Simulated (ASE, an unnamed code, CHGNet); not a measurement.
## How well does each level of theory give the cohesive energy of rock-salt NiO?

Reference value: 4.75 eV/atom (measured, temperature not stated, not stated; as tabulated in Wagner (2007), arXiv:0706.3380).

```
level (code)                    value (eV/atom)  cell (Å³/atom)  difference (eV/atom)
------------------------------  ---------------  --------------  --------------------
EMT (set for H, C, N, O) (ASE)             3.96           10.08                 -0.79
CHGNet 0.3.0 (CHGNet)                      4.44            9.43                 -0.31
CHGNet-r²SCAN (CHGNet)                     4.62            9.16                 -0.13
LDA (unnamed code)                               5.73            8.37                 +0.98
PBE (unnamed code)                               4.57            9.21                 -0.18
PBEsol (unnamed code)                            5.07            8.74                 +0.32
r²SCAN (unnamed code)                            4.91            9.02                 +0.16
HSE06 (unnamed code)                             4.47            9.10                 -0.28
PBE0 (unnamed code)                              4.48            9.09                 -0.27
```

Leaving aside EMT (set for H, C, N, O), CHGNet 0.3.0, CHGNet-r²SCAN, HSE06, PBE0, which can be fitted to such values or carry a doubt: The reference's temperature isn't stated, so close values are not ranked against it. Off by more than 0.25 eV/atom (a bound picked here): LDA (+0.98 eV/atom), PBEsol (+0.32 eV/atom).

The reference has no zero-point or thermal correction, while the calculations are for a static lattice, so the differences are not the levels' errors alone. Spin-polarised runs: LDA (opposed moments), PBE (opposed moments), PBEsol (opposed moments), r²SCAN (opposed moments), HSE06 (opposed moments), PBE0 (opposed moments). EMT (set for H, C, N, O): the source marks these parameters as not for serious use. CHGNet 0.3.0, CHGNet-r²SCAN: free atoms can lie outside what these potentials were trained on. CHGNet 0.3.0: the energies of CHGNet 0.3.0 hold corrections fitted to measured formation enthalpies. HSE06, PBE0: the free atom's electronic state is in doubt. Each level is taken at its own relaxed cell. Cutoffs and k meshes differ between the levels. The unnamed code's density-functional and Hartree–Fock values are scalar-relativistic unless marked +SOC, with PAW data made under PBE.

Empirical potentials (EMT (set for H, C, N, O)) are fitted to chosen data, which need not cover the solid at hand: agreement can be built in, and what lay outside the fit can be far off. Machine-learned potentials (CHGNet 0.3.0, CHGNet-r²SCAN) are trained on DFT data, which may include these solids.

Differences are worked out from the printed values.

The unnamed code is a program for electronic structure.
